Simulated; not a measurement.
# SiH₃+ (singlet): trial inputs and their diagnosis at scale of all distances = 1.500

2 inputs are run for SiH₃+ (singlet) as typed; the log has to tell whether the result can be used and what must change.

Computed with an electronic-structure code, Gaussian basis. Level: the settings change from run to run.

**1. The geometry**

The geometry derives from a PBE0/def2-TZVP stationary point (not a proven minimum). All distances are scaled together.

4 atoms, charge 1, spin multiplicity 1.

Atoms are counted from 1 here; the program's logs count them from 0.

No contacts short enough for the rule that draws bonds.

**2. Input 1**

The input, in.yaml:

```yaml
crystal:
  periodic: [false, false, false]
  atoms:
    - {symbol: Si, position_ang: [0.000000, 0.000000, 0.000000]}
    - {symbol: H, position_ang: [2.207914, 0.021341, -0.000144]}
    - {symbol: H, position_ang: [-1.122439, 1.901434, -0.004357]}
    - {symbol: H, position_ang: [-1.085475, -1.922775, 0.004502]}
basis:
  gaussian: {orbitals: cc-pVDZ}
total_charge: 1
magnetization: {spin_polarized: false, initial_magnetization: 1}
hamiltonian: {pseudopotentials: {relativity: none}}
correlation: {method: ccsd_t, electrons: outside_noble_gas}
scf: {omitted_lower_state_checks: [cluster_reference]}
```

Started as:

```console
$ dft run in.yaml --threads 1 --pin off --events-out ev --progress --plain --max-ram 2393MiB
```

What it wrote:

```text
Error: a molecule whose nuclei and cores have a total charge of 17 cannot have a net charge of 1 together with 1 unpaired electrons
```

It took 0.03 s on 1 thread of Arm Neoverse V2, shared host.

Diagnosis: The run was refused. The number of unpaired electrons doesn't fit the electron count. To mend it, make charge and initial_magnetization agree.

**3. Input 2**

The input, in.yaml:

```yaml
crystal:
  periodic: [false, false, false]
  atoms:
    - {symbol: Si, position_ang: [0.000000, 0.000000, 0.000000]}
    - {symbol: H, position_ang: [2.207914, 0.021341, -0.000144]}
    - {symbol: H, position_ang: [-1.122439, 1.901434, -0.004357]}
    - {symbol: H, position_ang: [-1.085475, -1.922775, 0.004502]}
basis:
  gaussian: {orbitals: cc-pVDZ}
total_charge: 1
correlation: {active_space: {ras: {orbitals: [3, 0, 25], electrons: 3, max_holes: 2, max_particles: 2}, fixed_orbitals: true}}
accuracy: high
```

Launched as before.

What it wrote:

```text
Functional definition: HF
  name "HF"
  cite "Fock, Z. Phys. 61, 126 (1930) doi:10.1007/BF01340294"
  parent pbe
  exchange = exact_x
  correlation = 0
650 factors; integrals over basis functions are off by at most 4.0e-9 eV
mean field evaluation 1: about -7893.4904 eV, gradient 5.7e0 eV
mean field evaluation 2: about -7893.4880 eV, gradient 5.7e0 eV
mean field evaluation 4: about -7893.7560 eV, gradient 5.7e-1 eV
mean field evaluation 8: about -7893.7589 eV, gradient 1.7e-4 eV
mean field -7893.75887273 eV, -290.0902879908 hartree, gradient 2.6e-8 eV, S^2 0.000000; 0 other end points of the search recorded, 0 dependent functions left out
reference -7893.75887273 eV, -290.0902879908 hartree; 8, 8 occupied and 25, 25 virtual orbitals, 650 factors
Error: 3 electrons in 28 orbitals form no window around the highest filled level of the reference
```

It took 0.21 s on 1 thread of Arm Neoverse V2, shared host.

Diagnosis: The run stopped with an error. The electron count of the restricted space is wrong. Fix: count the correlated electrons again.

**4. Summary**

| input | level | ended | cause | time |
| --- | --- | --- | --- | --- |
| 1 | CCSD(T) on ROHF/cc-pVDZ | refused | the number of unpaired electrons doesn't fit the electron count | 0.03 s |
| 2 | CISD/cc-pVDZ | stopped by an error | the electron count of the restricted space is wrong | 0.21 s |

1 refused, 1 stopped by an error.
